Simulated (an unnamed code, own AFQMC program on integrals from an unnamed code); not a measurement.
# NH (singlet): AFQMC on the coupled-cluster ladder, aug-cc-pVDZ, part 2 of 3

unnamed code, Gaussian basis, and an in-house AFQMC program on its integrals; all values are calculated; aug-cc-pVDZ, frozen cores. Earlier steps stand in the parts before.

## Step 12: CCSDT(Q) on RHF

in.yaml reads:

```yaml
crystal:
  periodic: [false, false, false]
  atoms:
    - {symbol: N, position_ang: [0.000000, 0.000000, 0.000000]}
    - {symbol: H, position_ang: [0.000000, 0.000000, 1.036583]}
basis:
  gaussian: {orbitals: aug-cc-pVDZ}
magnetization: {spin_polarized: false}
correlation: {method: ccsdt_q, electrons: outside_noble_gas}
```

Run with:

```bash
$ dft run in.yaml --threads 1 --pin off --events-out ev --progress --plain --max-ram 24576MiB --backend cuda --devices 0, --max-vram 18GiB
```

The log of the run (excerpt; [...] marks lines left out):

```text
Functional definition: HF
  name "HF"
  cite "Fock, Z. Phys. 61, 126 (1930) doi:10.1007/BF01340294"
  parent pbe
[...]
510 factors; integrals over basis functions are off by at most 1.1e-7 eV
[...]
mean field -1492.97214812 eV, -54.8657144706 hartree, gradient 7.8e-7 eV, S^2 0.000000; 2 other end points of the search recorded, 0 dependent functions left out; unrestricted orbitals would lower it
[...]
unrestricted determinant -1494.99309494 eV, -54.9399828965 hartree, S^2 1.0105
[...]
reference -1492.97214812 eV, -54.8657144706 hartree; 3, 3 occupied and 28, 28 virtual orbitals, 510 factors
second order -3.49646895 eV of doubles, -0.00000000 eV of singles
cycle   1  -3.97717771 eV  change   -4.8e-1 eV  update   5.8e-2
[...]
cycle  24  -4.77529732 eV  change    8.6e-8 eV  update   1.2e-7
perturbative correction -0.02953766 eV, -0.0010854890 hartree
WARN: these amplitudes may be one of several solutions (largest doubles amplitude 0.82, level shift 0.00 eV)
Total energy: -1497.77698310 eV, -55.0422888993 hartree
```

It took 11 s on 1 × NVIDIA H100 80GB HBM3 with 1 thread of AMD EPYC 7R13 (Zen 3), shared host.

From the report: correlation -4.8048 eV; T1 0.007; largest double amplitude 0.82. The report flags that the cluster equations may have other roots.

## Step 13: CCSDTQ on RHF

in.yaml, as its differences from that of step 12:

```diff
@@ -8,2 +8,2 @@
 magnetization: {spin_polarized: false}
-correlation: {method: ccsdt_q, electrons: outside_noble_gas}
+correlation: {method: ccsdtq, electrons: outside_noble_gas}
```

Launched as before.

The log of the run (excerpt; [...] marks lines left out):

```text
Functional definition: HF
  name "HF"
  cite "Fock, Z. Phys. 61, 126 (1930) doi:10.1007/BF01340294"
  parent pbe
[...]
510 factors; integrals over basis functions are off by at most 1.1e-7 eV
[...]
mean field -1492.97214812 eV, -54.8657144706 hartree, gradient 7.8e-7 eV, S^2 0.000000; 2 other end points of the search recorded, 0 dependent functions left out; unrestricted orbitals would lower it
[...]
unrestricted determinant -1494.99309494 eV, -54.9399828965 hartree, S^2 1.0105
[...]
reference -1492.97214812 eV, -54.8657144706 hartree; 3, 3 occupied and 28, 28 virtual orbitals, 510 factors
second order -3.49646895 eV of doubles, -0.00000000 eV of singles
cycle   1  -3.97717771 eV  change   -4.8e-1 eV  update   5.8e-2
[...]
cycle  29  -4.79592250 eV  change    4.0e-7 eV  update   8.2e-8
WARN: these amplitudes may be one of several solutions (largest doubles amplitude 0.85, level shift 0.00 eV)
Total energy: -1497.76807062 eV, -55.0419613718 hartree
```

It took 6.5 s on 1 × NVIDIA H100 80GB HBM3 with 1 thread of AMD EPYC 7R13 (Zen 3), shared host.

From the report: correlation -4.7959 eV; T1 0.007; largest double amplitude 0.85. The report flags that the cluster equations may have other roots.

## Step 14: CCSD(T) on RHF

in.yaml reads:

```yaml
crystal:
  periodic: [false, false, false]
  atoms:
    - {symbol: N, position_ang: [0.000000, 0.000000, 0.000000]}
    - {symbol: H, position_ang: [0.000000, 0.000000, 1.036583]}
basis:
  gaussian: {orbitals: "def2-TZVPPD.json"}
magnetization: {spin_polarized: false}
correlation: {method: ccsd_t, electrons: outside_noble_gas}
```

Launched as before.

The log of the run (excerpt; [...] marks lines left out):

```text
Functional definition: HF
  name "HF"
  cite "Fock, Z. Phys. 61, 126 (1930) doi:10.1007/BF01340294"
  parent pbe
[...]
330 factors; integrals over basis functions are off by at most 8.8e-4 eV
[...]
mean field -1493.29866486 eV, -54.8777137395 hartree, gradient 7.2e-7 eV, S^2 0.000000; 2 other end points of the search recorded, 0 dependent functions left out; unrestricted orbitals would lower it
[...]
reference -1493.29866486 eV, -54.8777137395 hartree; 3, 3 occupied and 50, 50 virtual orbitals, 330 factors
second order -4.29520871 eV of doubles, -0.00000000 eV of singles
cycle   1  -4.74447156 eV  change   -4.5e-1 eV  update   5.0e-2
[...]
cycle  14  -5.08413369 eV  change    1.2e-6 eV  update   6.5e-7
perturbative correction -0.24055125 eV, -0.0088400955 hartree
Total energy: -1498.62334981 eV, -55.0733923020 hartree
```

Run time: 8.5 s. Hardware: 1 × NVIDIA H100 80GB HBM3 with 1 thread of AMD EPYC 7R13 (Zen 3), shared host.

From the report: correlation -5.3247 eV; T1 0.008; largest double amplitude 0.26.

## Step 15: CCSD(T) on RHF

in.yaml, as its differences from that of step 14:

```diff
@@ -6,3 +6,3 @@
 basis:
-  gaussian: {orbitals: "def2-TZVPPD.json"}
+  gaussian: {orbitals: "def2-QZVPPD.json"}
 magnetization: {spin_polarized: false}
```

Launched as before.

The log of the run (excerpt; [...] marks lines left out):

```text
Functional definition: HF
  name "HF"
  cite "Fock, Z. Phys. 61, 126 (1930) doi:10.1007/BF01340294"
  parent pbe
[...]
561 factors; integrals over basis functions are off by at most 1.0e-3 eV
[...]
mean field -1493.36226896 eV, -54.8800511470 hartree, gradient 1.6e-6 eV, S^2 0.000000; 2 other end points of the search recorded, 0 dependent functions left out; unrestricted orbitals would lower it
[...]
reference -1493.36226896 eV, -54.8800511470 hartree; 3, 3 occupied and 92, 92 virtual orbitals, 561 factors
second order -4.63653972 eV of doubles, -0.00000000 eV of singles
cycle   1  -5.02672498 eV  change   -3.9e-1 eV  update   4.8e-2
[...]
cycle  14  -5.35459538 eV  change    2.6e-6 eV  update   7.3e-7
perturbative correction -0.25585245 eV, -0.0094024039 hartree
Total energy: -1498.97271678 eV, -55.0862313015 hartree
```

Wall time 8.5 s (1 × NVIDIA H100 80GB HBM3 with 1 thread of AMD EPYC 7R13 (Zen 3), shared host).

From the report: correlation -5.6104 eV; T1 0.008; largest double amplitude 0.24.

## Step 16: PBE (unrestricted)

in.yaml reads:

```yaml
crystal:
  periodic: [false, false, false]
  atoms:
    - {symbol: N, position_ang: [0.000000, 0.000000, 0.000000]}
    - {symbol: H, position_ang: [0.000000, 0.000000, 1.036583]}
basis:
  gaussian: {orbitals: def2-TZVPD}
magnetization: {spin_polarized: true, initial_magnetization: 0}
hamiltonian: {xc: {name: PBE}}
output: {orbitals: {seedname: orbitals}}
```

Run with:

```bash
$ dft run in.yaml --threads 1 --pin off --events-out ev --progress --plain --max-ram 8192MiB --backend cpu
```

The log of the run (excerpt; [...] marks lines left out):

```text
Functional definition: PBE
  name "PBE"
  cite "Perdew, Burke & Ernzerhof, Phys. Rev. Lett. 77, 3865 (1996) doi:10.1103/PhysRevLett.77.3865"
  parent pbe
[...]
230 factors; their error is unknown
[...]
mean field -1500.75065052 eV, -55.1515691614 hartree, gradient 1.6e-5 eV, S^2 1.003605; 4 other end points of the search recorded, 0 dependent functions left out
reference -1500.75067477 eV, -55.1515700524 hartree; 4, 4 occupied and 42, 42 virtual orbitals, 230 factors
Total energy: -1500.75067477 eV, -55.1515700524 hartree
```

It took 1 s on 1 thread of AMD EPYC 7R13 (Zen 3), shared host.

From the report: ⟨S²⟩ of the determinant 1.004 (pure singlet: 0.00). The determinant of PBE (⟨S²⟩ 1.00) is far from a pure spin state, so its energy mixes those of several spin states; that is harmless only where they are near-degenerate.

## Step 17: r2SCAN (unrestricted)

in.yaml, as its differences from that of step 16:

```diff
@@ -8,3 +8,2 @@
 magnetization: {spin_polarized: true, initial_magnetization: 0}
-hamiltonian: {xc: {name: PBE}}
-output: {orbitals: {seedname: orbitals}}
+hamiltonian: {xc: {name: r2SCAN}}
```

The command is unchanged.

The log of the run (excerpt; [...] marks lines left out):

```text
Functional definition: r2SCAN
  name "r2SCAN"
  cite "Furness, Kaplan, Ning, Perdew & Sun, J. Phys. Chem. Lett. 11, 8208 (2020) doi:10.1021/acs.jpclett.0c02405"
  cite "Furness, Kaplan, Ning, Perdew & Sun, J. Phys. Chem. Lett. 11, 9248 (2020) doi:10.1021/acs.jpclett.0c03077"
  parent r2scan
[...]
230 factors; their error is unknown
[...]
mean field -1501.96118272 eV, -55.1960553992 hartree, gradient 2.6e-5 eV, S^2 1.007399; 4 other end points of the search recorded, 0 dependent functions left out
reference -1501.96118961 eV, -55.1960556524 hartree; 4, 4 occupied and 42, 42 virtual orbitals, 230 factors
Total energy: -1501.96118961 eV, -55.1960556524 hartree
```

It took 1.8 s on 1 thread of AMD EPYC 7R13 (Zen 3), shared host.

From the report: ⟨S²⟩ of the determinant 1.007 (pure singlet: 0.00). The determinant of r2SCAN (⟨S²⟩ 1.01) is far from a pure spin state, so its energy mixes those of several spin states; that is harmless only where they are near-degenerate.

## Step 18: PBE0 (unrestricted)

in.yaml, as its differences from that of step 17:

```diff
@@ -8,2 +8,3 @@
 magnetization: {spin_polarized: true, initial_magnetization: 0}
-hamiltonian: {xc: {name: r2SCAN}}
+hamiltonian: {xc: {name: PBE0}}
+output: {orbitals: {seedname: orbitals}}
```

Same command.

The log of the run (excerpt; [...] marks lines left out):

```text
Functional definition: PBE0
  name "PBE0"
  cite "Adamo & Barone, J. Chem. Phys. 110, 6158 (1999) doi:10.1063/1.478522"
  cite "Perdew, Burke & Ernzerhof, Phys. Rev. Lett. 77, 3865 (1996) doi:10.1103/PhysRevLett.77.3865"
  parent pbe
[...]
230 factors; their error is unknown
[...]
mean field -1500.92609691 eV, -55.1580166974 hartree, gradient 2.6e-5 eV, S^2 1.004928; 3 other end points of the search recorded, 0 dependent functions left out
reference -1500.92611219 eV, -55.1580172588 hartree; 4, 4 occupied and 42, 42 virtual orbitals, 230 factors
Total energy: -1500.92611219 eV, -55.1580172588 hartree
```

It took 0.69 s on 1 thread of AMD EPYC 7R13 (Zen 3), shared host.

From the report: ⟨S²⟩ of the determinant 1.005 (pure singlet: 0.00). The determinant of PBE0 (⟨S²⟩ 1.00) is far from a pure spin state, so its energy mixes those of several spin states; that is harmless only where they are near-degenerate.

## Step 19: B3LYP (unrestricted)

in.yaml, as its differences from that of step 18:

```diff
@@ -8,3 +8,2 @@
 magnetization: {spin_polarized: true, initial_magnetization: 0}
-hamiltonian: {xc: {name: PBE0}}
-output: {orbitals: {seedname: orbitals}}
+hamiltonian: {xc: {name: B3LYP}}
```

The command is unchanged.

The log of the run (excerpt; [...] marks lines left out):

```text
Functional definition: B3LYP
  name "B3LYP"
  cite "Stephens, Devlin, Chabalowski & Frisch, J. Phys. Chem. 98, 11623 (1994) doi:10.1021/j100096a001"
  cite "Becke, Phys. Rev. A 38, 3098 (1988) doi:10.1103/PhysRevA.38.3098"
  cite "Lee, Yang & Parr, Phys. Rev. B 37, 785 (1988) doi:10.1103/PhysRevB.37.785"
  cite "Vosko, Wilk & Nusair, Can. J. Phys. 58, 1200 (1980) doi:10.1139/p80-159"
[...]
230 factors; their error is unknown
[...]
mean field -1502.76653097 eV, -55.2256514013 hartree, gradient 3.1e-5 eV, S^2 1.003757; 3 other end points of the search recorded, 0 dependent functions left out
reference -1502.76666982 eV, -55.2256565040 hartree; 4, 4 occupied and 42, 42 virtual orbitals, 230 factors
Total energy: -1502.76666982 eV, -55.2256565040 hartree
```

Run time: 0.69 s. Hardware: 1 thread of AMD EPYC 7R13 (Zen 3), shared host.

From the report: ⟨S²⟩ of the determinant 1.004 (pure singlet: 0.00). The determinant of B3LYP (⟨S²⟩ 1.00) is far from a pure spin state, so its energy mixes those of several spin states; that is harmless only where they are near-degenerate.

## Step 20: wB97M-V (unrestricted)

in.yaml, as its differences from that of step 19:

```diff
@@ -8,2 +8,3 @@
 magnetization: {spin_polarized: true, initial_magnetization: 0}
-hamiltonian: {xc: {name: B3LYP}}
+hamiltonian: {xc: {name: wB97M-V}}
+output: {orbitals: {seedname: orbitals}}
```

The command is unchanged.

The log of the run (excerpt; [...] marks lines left out):

```text
Functional definition: wB97M-V
  name "wB97M-V"
  cite "Mardirossian & Head-Gordon, J. Chem. Phys. 144, 214110 (2016) doi:10.1063/1.4952647"
  cite "Becke, J. Chem. Phys. 107, 8554 (1997) doi:10.1063/1.475007"
  cite "Vydrov & Van Voorhis, J. Chem. Phys. 133, 244103 (2010) doi:10.1063/1.3521275"
  # Of w^i u^j: cxij and so on, Table III.
[...]
  gx(w, u) = 1 - cx + cx01*u + cx10*w
[...]
      + integral(e_c_pw_mod_opposite_spin*gos(b97_w_opposite, b97_u_opposite)) + vv10(b, c)
230 factors; their error is unknown
75 factors; integrals over basis functions are off by at most 4.0e-5 eV
[...]
mean field -1501.87775448 eV, -55.1929894679 hartree, gradient 2.5e-5 eV, S^2 1.002338; 3 other end points of the search recorded, 0 dependent functions left out
reference -1501.87778101 eV, -55.1929904428 hartree; 4, 4 occupied and 42, 42 virtual orbitals, 230 factors
Total energy: -1501.87778101 eV, -55.1929904428 hartree
```

Wall time 2.2 s (1 thread of AMD EPYC 7R13 (Zen 3), shared host).

From the report: ⟨S²⟩ of the determinant 1.002 (pure singlet: 0.00). The determinant of wB97M-V (⟨S²⟩ 1.00) is far from a pure spin state, so its energy mixes those of several spin states; that is harmless only where they are near-degenerate.

## Step 21: B2PLYP (unrestricted)

in.yaml, as its differences from that of step 20:

```diff
@@ -8,3 +8,3 @@
 magnetization: {spin_polarized: true, initial_magnetization: 0}
-hamiltonian: {xc: {name: wB97M-V}}
-output: {orbitals: {seedname: orbitals}}
+hamiltonian: {xc: {name: B2PLYP}}
+correlation: {electrons: outside_noble_gas}
```

Launched as before.

The log of the run (excerpt; [...] marks lines left out):

```text
Functional definition: B2PLYP
  name "B2PLYP"
  cite "Grimme, J. Chem. Phys. 124, 034108 (2006) doi:10.1063/1.2148954"
  cite "Becke, Phys. Rev. A 38, 3098 (1988) doi:10.1103/PhysRevA.38.3098"
  cite "Lee, Yang & Parr, Phys. Rev. B 37, 785 (1988) doi:10.1103/PhysRevB.37.785"
[...]
315 factors; integrals over basis functions are off by at most 1.5e-3 eV
[...]
mean field -1500.29329211 eV, -55.1347615496 hartree, gradient 1.5e-6 eV, S^2 1.006302; 5 other end points of the search recorded, 0 dependent functions left out
1 core orbitals not correlated: weight in the atoms' cores, before any rotation towards them, 1.000 or more for the frozen orbitals, at most 0.000 for the correlated occupied ones
reference -1500.29337268 eV, -55.1347645107 hartree; 3, 3 occupied and 42, 42 virtual orbitals, 315 factors
second order -4.42100006 eV of doubles, -0.00000000 eV of singles
Total energy: -1501.48704270 eV, -55.1786310748 hartree
```

Wall time 0.85 s (1 thread of AMD EPYC 7R13 (Zen 3), shared host).

From the report: ⟨S²⟩ of the determinant 1.006 (pure singlet: 0.00). The determinant of B2PLYP (⟨S²⟩ 1.01) is far from a pure spin state, so its energy mixes those of several spin states; that is harmless only where they are near-degenerate.

[end of part 2 of 3]
